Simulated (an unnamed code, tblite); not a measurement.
**The cluster As2Se: spin states and exact exchange**

Is the singlet the ground state of the cluster As2Se? Other spin states are computed and compared level by level.

Program: unnamed code, Gaussian basis. Level of theory: as each input shows. These are calculated values, not measurements.

Plan: triplet, relaxed (GFN1-xTB, GFN2-xTB, PBE0-D4/def2-TZVP, PBE-D4/def2-TZVP, r2SCAN-D4/def2-TZVP, HF/def2-TZVP, BLYP-D4/def2-TZVP, B3LYP-D4/def2-TZVP, r2SCANh-D4/def2-TZVP, B97M-V/def2-TZVP, HF/STO-3G, MP2/def2-TZVP, RPA/def2-TZVP); quintet, relaxed (GFN1-xTB, GFN2-xTB, PBE0-D4/def2-TZVP, PBE-D4/def2-TZVP, r2SCAN-D4/def2-TZVP, HF/def2-TZVP, BLYP-D4/def2-TZVP, B3LYP-D4/def2-TZVP, r2SCANh-D4/def2-TZVP, B97M-V/def2-TZVP, HF/STO-3G, MP2/def2-TZVP, RPA/def2-TZVP); broken-symmetry singlet, at the geometry of the singlet (PBE0-D4/def2-TZVP, PBE-D4/def2-TZVP, r2SCAN-D4/def2-TZVP); the singlet's energies come from earlier runs.

### Step 1. The geometry

The geometry is that of the singlet, from an earlier relaxation (PBE0-D4/def2-TZVP). At that level it is the lowest of the isomers that a small search found.

3 atoms, charge 0, spin multiplicity 1.

Atoms are counted from 1 here; the program's logs count them from 0.

Bond lengths: As1–As2 2.207 Å, As1–Se3 2.424 Å, As2–Se3 2.423 Å. Angles: As2–As1–Se3 62.9°, As1–As2–Se3 62.9°, As1–Se3–As2 54.2°.

### Step 2. Relaxing the triplet

in.yaml

```yaml
crystal:
  periodic: [false, false, false]
  atoms:
    - {symbol: As, position_ang: [-0.450100, 0.767215, -0.971456]}
    - {symbol: As, position_ang: [0.940468, 0.563250, 0.729724]}
    - {symbol: Se, position_ang: [-0.490368, -1.330465, 0.241733]}
basis:
  gaussian: {orbitals: def2-TZVP}
magnetization: {spin_polarized: true, initial_magnetization: 2}
hamiltonian: {xc: pbe0, dispersion: d4}
scf: {lower_state_search: "off"}
output: {orbitals: {seedname: orbitals}}
relax: {f_tol: 0.02, max_steps: 100}
```

Launch:

```console
> dft run in.yaml --threads 4 --pin off --events-out ev --progress --plain --max-ram 3916MiB
```

The program printed (excerpt; [...] marks lines left out):

```text
Functional definition: PBE0
  name "PBE0"
  cite "Adamo & Barone, J. Chem. Phys. 110, 6158 (1999) doi:10.1063/1.478522"
  cite "Perdew, Burke & Ernzerhof, Phys. Rev. Lett. 77, 3865 (1996) doi:10.1103/PhysRevLett.77.3865"
  parent pbe
[...]
1014 factors; integrals over basis functions are off by at most 1.9e-4 eV
[...]
mean field -187010.15203456 eV, -6872.4963272362 hartree, gradient 1.4e-6 eV, S^2 2.009004; 0 other end points of the search recorded, 0 dependent functions left out
[...]
reference -187010.15205591 eV, -6872.4963280210 hartree; 51, 49 occupied and 93, 95 virtual orbitals, 1014 factors
[...]
relax step   3: F+E_penalty+E_count = -187010.69986667 eV  Δ(F+E_penalty+E_count) = -6.371e-3 eV  max|allowed force component| = 1.730e-2 eV/Å  Δτ_max = 0.0124 Å  (29 SCF iters, accepted)
Total energy: -187010.69988807 eV, -6872.5164604813 hartree
Atom 0 at    -0.534953     0.728962    -1.044836 Å, force    -0.010328     0.009284    -0.017297 eV/Å
Atom 1 at     0.990058     0.505568     0.820643 Å, force     0.015631     0.005302     0.014565 eV/Å
Atom 2 at    -0.455105    -1.234530     0.224194 Å, force    -0.005303    -0.014586     0.002732 eV/Å
Dipole moment:     0.023976     0.065033    -0.011808 e Å
Checks for a lower state left out: stability, starts, cluster_reference, orbital_swaps, neighbouring_geometries, increment
```

Run time: 16 s. Hardware: 4 threads of Intel Xeon Platinum 8259CL at 2.50GHz, shared host.

The steps of the relaxation:

| step | energy from step 1 (eV) | largest force component (eV/Å) |
| --- | --- | --- |
| 1 | 0.0000 | 2.5899 |
| 2 | -0.4237 | 0.4233 |
| 3 | -0.4301 | 0.0173 |

Distances of close pairs at the start and the end, largest changes first:

| bond | before (Å) | after (Å) | change (Å) |
| --- | --- | --- | --- |
| As1–As2 | 2.207 | 2.420 | +0.213 |
| As1–Se3 | 2.424 | 2.339 | -0.084 |
| As2–Se3 | 2.423 | 2.339 | -0.084 |

### Step 3. Triplet, first pass, PBE0-D4/def2-SVP

start.molden holds the orbitals of an earlier run on this state, given as this run's starting guess.

in.yaml

```yaml
crystal:
  periodic: [false, false, false]
  atoms:
    - {symbol: As, position_ang: [-0.534953, 0.728962, -1.044836]}
    - {symbol: As, position_ang: [0.990058, 0.505568, 0.820643]}
    - {symbol: Se, position_ang: [-0.455105, -1.234530, 0.224194]}
basis:
  gaussian: {orbitals: def2-SVP, initial_orbitals: start.molden}
magnetization: {spin_polarized: true, initial_magnetization: 2}
hamiltonian: {xc: pbe0, dispersion: d4}
output: {orbitals: {seedname: orbitals}}
```

Launched as before.

The program printed (excerpt; [...] marks lines left out):

```text
Functional definition: PBE0
  name "PBE0"
  cite "Adamo & Barone, J. Chem. Phys. 110, 6158 (1999) doi:10.1063/1.478522"
  cite "Perdew, Burke & Ernzerhof, Phys. Rev. Lett. 77, 3865 (1996) doi:10.1103/PhysRevLett.77.3865"
  parent pbe
[...]
939 factors; integrals over basis functions are off by at most 6.7e-4 eV
[...]
mean field -186987.48070532 eV, -6871.6631712539 hartree, gradient 5.7e-5 eV, S^2 2.006438; 1 other end points of the search recorded, 0 dependent functions left out
reference -186987.48072332 eV, -6871.6631719155 hartree; 51, 49 occupied and 45, 47 virtual orbitals, 939 factors
Total energy: -186987.59844522 eV, -6871.6674981152 hartree
```

Run time: 3.6 s. Hardware: 4 threads of Intel Xeon Platinum 8259CL at 2.50GHz, shared host.

From the report: HOMO -5.76 eV, LUMO -3.26 eV (over both spins); ⟨S²⟩ 2.006 (pure: 2.00).

### Step 4. Triplet, GFN1-xTB

Tight binding, by tblite at 300 K electronic temperature and without a spin-polarisation term:

```python
tblite.interface.Calculator('GFN1-xTB', numbers, positions, charge=0, uhf=2).singlepoint()
```

Energy -218.6293 eV.

### Step 5. Triplet, GFN2-xTB

Tight binding, by tblite at 300 K electronic temperature and without a spin-polarisation term:

```python
tblite.interface.Calculator('GFN2-xTB', numbers, positions, charge=0, uhf=2).singlepoint()
```

Energy -215.2039 eV.

### Step 6. Triplet, PBE0-D4/def2-TZVP

Edit in.yaml of step 3 so:

```diff
@@ -7,5 +7,6 @@
 basis:
-  gaussian: {orbitals: def2-SVP, initial_orbitals: start.molden}
+  gaussian: {orbitals: def2-TZVP, initial_orbitals: start.molden}
 magnetization: {spin_polarized: true, initial_magnetization: 2}
 hamiltonian: {xc: pbe0, dispersion: d4}
+scf: {omitted_lower_state_checks: [starts]}
 output: {orbitals: {seedname: orbitals}}
```

The command is unchanged.

The program printed (excerpt; [...] marks lines left out):

```text
Functional definition: PBE0
  name "PBE0"
  cite "Adamo & Barone, J. Chem. Phys. 110, 6158 (1999) doi:10.1063/1.478522"
  cite "Perdew, Burke & Ernzerhof, Phys. Rev. Lett. 77, 3865 (1996) doi:10.1103/PhysRevLett.77.3865"
  parent pbe
[...]
978 factors; integrals over basis functions are off by at most 1.2e-3 eV
[...]
mean field -187010.58213910 eV, -6872.5121332865 hartree, gradient 1.5e-5 eV, S^2 2.008826; 0 other end points of the search recorded, 0 dependent functions left out
reference -187010.58216050 eV, -6872.5121340730 hartree; 51, 49 occupied and 93, 95 virtual orbitals, 978 factors
Total energy: -187010.69988239 eV, -6872.5164602727 hartree
Checks for a lower state left out: starts
```

Run time: 5.5 s. Hardware: 4 threads of Intel Xeon Platinum 8259CL at 2.50GHz, shared host.

HOMO -5.78 eV, LUMO -3.30 eV (over both spins); ⟨S²⟩ 2.009 (pure: 2.00).

### Step 7. Triplet, PBE-D4/def2-TZVP

Edit in.yaml of step 6 so:

```diff
@@ -9,3 +9,3 @@
 magnetization: {spin_polarized: true, initial_magnetization: 2}
-hamiltonian: {xc: pbe0, dispersion: d4}
+hamiltonian: {xc: pbe, dispersion: d4}
 scf: {omitted_lower_state_checks: [starts]}
```

The command is unchanged.

The program printed (excerpt; [...] marks lines left out):

```text
Functional definition: PBE
  name "PBE"
  cite "Perdew, Burke & Ernzerhof, Phys. Rev. Lett. 77, 3865 (1996) doi:10.1103/PhysRevLett.77.3865"
  parent pbe
[...]
1133 factors; their error is unknown
[...]
mean field -187005.18545285 eV, -6872.3138087248 hartree, gradient 1.6e-5 eV, S^2 2.004596; 0 other end points of the search recorded, 0 dependent functions left out
reference -187005.18548132 eV, -6872.3138097713 hartree; 51, 49 occupied and 93, 95 virtual orbitals, 1133 factors
Total energy: -187005.32573189 eV, -6872.3189638844 hartree
Checks for a lower state left out: starts
```

It took 2.5 s on 4 threads of Intel Xeon Platinum 8259CL at 2.50GHz, shared host.

HOMO -4.61 eV, LUMO -4.10 eV (over both spins); ⟨S²⟩ 2.005 (pure: 2.00).

### Step 8. Triplet, r2SCAN-D4/def2-TZVP

Edit in.yaml of step 7 so:

```diff
@@ -9,3 +9,3 @@
 magnetization: {spin_polarized: true, initial_magnetization: 2}
-hamiltonian: {xc: pbe, dispersion: d4}
+hamiltonian: {xc: r2scan, dispersion: d4}
 scf: {omitted_lower_state_checks: [starts]}
```

The command is unchanged.

The program printed (excerpt; [...] marks lines left out):

```text
Functional definition: r2SCAN
  name "r2SCAN"
  cite "Furness, Kaplan, Ning, Perdew & Sun, J. Phys. Chem. Lett. 11, 8208 (2020) doi:10.1021/acs.jpclett.0c02405"
  cite "Furness, Kaplan, Ning, Perdew & Sun, J. Phys. Chem. Lett. 11, 9248 (2020) doi:10.1021/acs.jpclett.0c03077"
  parent r2scan
[...]
1133 factors; their error is unknown
[...]
mean field -187032.29495270 eV, -6873.3100644689 hartree, gradient 2.2e-5 eV, S^2 2.010895; 0 other end points of the search recorded, 0 dependent functions left out
reference -187032.29496213 eV, -6873.3100648153 hartree; 51, 49 occupied and 93, 95 virtual orbitals, 1133 factors
Total energy: -187032.31970346 eV, -6873.3109740427 hartree
Checks for a lower state left out: starts
```

Run time: 5.5 s. Hardware: 4 threads of Intel Xeon Platinum 8259CL at 2.50GHz, shared host.

From the report: HOMO -5.02 eV, LUMO -3.92 eV (over both spins); ⟨S²⟩ 2.011 (pure: 2.00).

### Step 9. Triplet, HF/def2-TZVP

Edit in.yaml of step 8 so:

```diff
@@ -9,3 +9,3 @@
 magnetization: {spin_polarized: true, initial_magnetization: 2}
-hamiltonian: {xc: r2scan, dispersion: d4}
+hamiltonian: {xc: hf}
 scf: {omitted_lower_state_checks: [starts]}
```

Launched as before.

The program printed (excerpt; [...] marks lines left out):

```text
Functional definition: HF
  name "HF"
  cite "Fock, Z. Phys. 61, 126 (1930) doi:10.1007/BF01340294"
  parent pbe
[...]
978 factors; integrals over basis functions are off by at most 1.2e-3 eV
[...]
mean field -186895.63792535 eV, -6868.2880113434 hartree, gradient 3.1e-5 eV, S^2 2.036413; 0 other end points of the search recorded, 0 dependent functions left out
reference -186895.63792535 eV, -6868.2880113434 hartree; 51, 49 occupied and 93, 95 virtual orbitals, 978 factors
Total energy: -186895.63792535 eV, -6868.2880113434 hartree
Checks for a lower state left out: starts
```

It took 6 s on 4 threads of Intel Xeon Platinum 8259CL at 2.50GHz, shared host.

From the report: HOMO -8.66 eV, LUMO 0.20 eV (over both spins); ⟨S²⟩ 2.036 (pure: 2.00).

### Step 10. Triplet, BLYP-D4/def2-TZVP

Edit in.yaml of step 9 so:

```diff
@@ -9,3 +9,3 @@
 magnetization: {spin_polarized: true, initial_magnetization: 2}
-hamiltonian: {xc: hf}
+hamiltonian: {xc: {name: BLYP}, dispersion: d4}
 scf: {omitted_lower_state_checks: [starts]}
```

Launched as before.

The program printed (excerpt; [...] marks lines left out):

```text
Functional definition: BLYP
  name "BLYP"
  cite "Becke, Phys. Rev. A 38, 3098 (1988) doi:10.1103/PhysRevA.38.3098"
  cite "Lee, Yang & Parr, Phys. Rev. B 37, 785 (1988) doi:10.1103/PhysRevB.37.785"
[...]
1133 factors; their error is unknown
[...]
mean field -187036.81630929 eV, -6873.4762212590 hartree, gradient 1.7e-5 eV, S^2 2.003399; 0 other end points of the search recorded, 0 dependent functions left out
reference -187036.81657910 eV, -6873.4762311742 hartree; 51, 49 occupied and 93, 95 virtual orbitals, 1133 factors
Total energy: -187037.11267319 eV, -6873.4871124314 hartree
Checks for a lower state left out: starts
```

Wall time 2.5 s (4 threads of Intel Xeon Platinum 8259CL at 2.50GHz, shared host).

HOMO -4.34 eV, LUMO -4.01 eV (over both spins); ⟨S²⟩ 2.003 (pure: 2.00).

### Step 11. Triplet, B3LYP-D4/def2-TZVP

Edit in.yaml of step 10 so:

```diff
@@ -9,3 +9,3 @@
 magnetization: {spin_polarized: true, initial_magnetization: 2}
-hamiltonian: {xc: {name: BLYP}, dispersion: d4}
+hamiltonian: {xc: {name: B3LYP}, dispersion: d4}
 scf: {omitted_lower_state_checks: [starts]}
```

Same command.

The program printed (excerpt; [...] marks lines left out):

```text
Functional definition: B3LYP
  name "B3LYP"
  cite "Stephens, Devlin, Chabalowski & Frisch, J. Phys. Chem. 98, 11623 (1994) doi:10.1021/j100096a001"
  cite "Becke, Phys. Rev. A 38, 3098 (1988) doi:10.1103/PhysRevA.38.3098"
  cite "Lee, Yang & Parr, Phys. Rev. B 37, 785 (1988) doi:10.1103/PhysRevB.37.785"
  cite "Vosko, Wilk & Nusair, Can. J. Phys. 58, 1200 (1980) doi:10.1139/p80-159"
[...]
978 factors; integrals over basis functions are off by at most 1.2e-3 eV
[...]
mean field -187036.04303400 eV, -6873.4478039160 hartree, gradient 2.2e-5 eV, S^2 2.006023; 0 other end points of the search recorded, 0 dependent functions left out
reference -187036.04323498 eV, -6873.4478113019 hartree; 51, 49 occupied and 93, 95 virtual orbitals, 978 factors
Total energy: -187036.28007949 eV, -6873.4565151774 hartree
Checks for a lower state left out: starts
```

It took 4.9 s on 4 threads of Intel Xeon Platinum 8259CL at 2.50GHz, shared host.

From the report: HOMO -5.42 eV, LUMO -3.54 eV (over both spins); ⟨S²⟩ 2.006 (pure: 2.00).

### Step 12. Triplet, r2SCANh-D4/def2-TZVP

Edit in.yaml of step 11 so:

```diff
@@ -9,3 +9,3 @@
 magnetization: {spin_polarized: true, initial_magnetization: 2}
-hamiltonian: {xc: {name: B3LYP}, dispersion: d4}
+hamiltonian: {xc: {name: r2SCANh}, dispersion: d4}
 scf: {omitted_lower_state_checks: [starts]}
```

The command is unchanged.

The program printed (excerpt; [...] marks lines left out):

```text
Functional definition: r2SCANh
  name "r2SCANh"
  cite "Bursch, Neugebauer, Ehlert & Grimme, J. Chem. Phys. 156, 134105 (2022) doi:10.1063/5.0086040"
  cite "Furness, Kaplan, Ning, Perdew & Sun, J. Phys. Chem. Lett. 11, 8208 (2020) doi:10.1021/acs.jpclett.0c02405"
  cite "Furness, Kaplan, Ning, Perdew & Sun, J. Phys. Chem. Lett. 11, 9248 (2020) doi:10.1021/acs.jpclett.0c03077"
  parent r2scan
[...]
978 factors; integrals over basis functions are off by at most 1.2e-3 eV
[...]
mean field -187031.88588424 eV, -6873.2950314803 hartree, gradient 1.4e-5 eV, S^2 2.012306; 0 other end points of the search recorded, 0 dependent functions left out
reference -187031.88589286 eV, -6873.2950317970 hartree; 51, 49 occupied and 93, 95 virtual orbitals, 978 factors
Total energy: -187031.91451731 eV, -6873.2960837261 hartree
Checks for a lower state left out: starts
```

It took 8 s on 4 threads of Intel Xeon Platinum 8259CL at 2.50GHz, shared host.

Report: HOMO -5.43 eV, LUMO -3.61 eV (over both spins); ⟨S²⟩ 2.012 (pure: 2.00).

### Step 13. Triplet, B97M-V/def2-TZVP

Edit in.yaml of step 12 so:

```diff
@@ -9,3 +9,3 @@
 magnetization: {spin_polarized: true, initial_magnetization: 2}
-hamiltonian: {xc: {name: r2SCANh}, dispersion: d4}
+hamiltonian: {xc: {name: B97M-V}}
 scf: {omitted_lower_state_checks: [starts]}
```

Same command.

The program printed (excerpt; [...] marks lines left out):

```text
Functional definition: B97M-V
  name "B97M-V"
  cite "Mardirossian & Head-Gordon, J. Chem. Phys. 142, 074111 (2015) doi:10.1063/1.4907719"
  cite "Becke, J. Chem. Phys. 107, 8554 (1997) doi:10.1063/1.475007"
  cite "Vydrov & Van Voorhis, J. Chem. Phys. 133, 244103 (2010) doi:10.1063/1.3521275"
  # Of w^i u^j: cxij and so on, Table III.
[...]
  gx(w, u) = cx00 + cx01*u + cx02*u^2 + (cx10 + cx11*u)*w
[...]
      + integral(e_c_pw_mod_opposite_spin*gos(b97_w_opposite, b97_u_opposite)) + vv10(b, c)
[...]
1133 factors; their error is unknown
[...]
mean field -186998.37558543 eV, -6872.0635507132 hartree, gradient 2.5e-5 eV, S^2 2.010345; 0 other end points of the search recorded, 0 dependent functions left out
reference -186998.37562608 eV, -6872.0635522070 hartree; 51, 49 occupied and 93, 95 virtual orbitals, 1133 factors
Total energy: -186998.37562608 eV, -6872.0635522070 hartree
Checks for a lower state left out: starts
```

Run time: 9.5 s. Hardware: 4 threads of Intel Xeon Platinum 8259CL at 2.50GHz, shared host.

HOMO -4.87 eV, LUMO -3.89 eV (over both spins); ⟨S²⟩ 2.010 (pure: 2.00).

### Step 14. Triplet, HF/STO-3G

Edit in.yaml of step 13 so:

```diff
@@ -7,5 +7,5 @@
 basis:
-  gaussian: {orbitals: def2-TZVP, initial_orbitals: start.molden}
+  gaussian: {orbitals: STO-3G}
 magnetization: {spin_polarized: true, initial_magnetization: 2}
-hamiltonian: {xc: {name: B97M-V}}
+hamiltonian: {xc: hf}
 scf: {omitted_lower_state_checks: [starts]}
```

The command is unchanged.

The program printed (excerpt; [...] marks lines left out):

```text
Functional definition: HF
  name "HF"
  cite "Fock, Z. Phys. 61, 126 (1930) doi:10.1007/BF01340294"
  parent pbe
[...]
531 factors; integrals over basis functions are off by at most 1.3e-5 eV
[...]
mean field -184824.55036179 eV, -6792.1769472161 hartree, gradient 2.0e-5 eV, S^2 2.015595; 0 other end points of the search recorded, 0 dependent functions left out
reference -184824.55036179 eV, -6792.1769472161 hartree; 51, 49 occupied and 3, 5 virtual orbitals, 531 factors
Total energy: -184824.55036179 eV, -6792.1769472161 hartree
Checks for a lower state left out: starts
```

It took 0.75 s on 4 threads of Intel Xeon Platinum 8259CL at 2.50GHz, shared host.

HOMO -6.25 eV, LUMO 3.80 eV (over both spins); ⟨S²⟩ 2.016 (pure: 2.00).

[end of part 1 of 3]
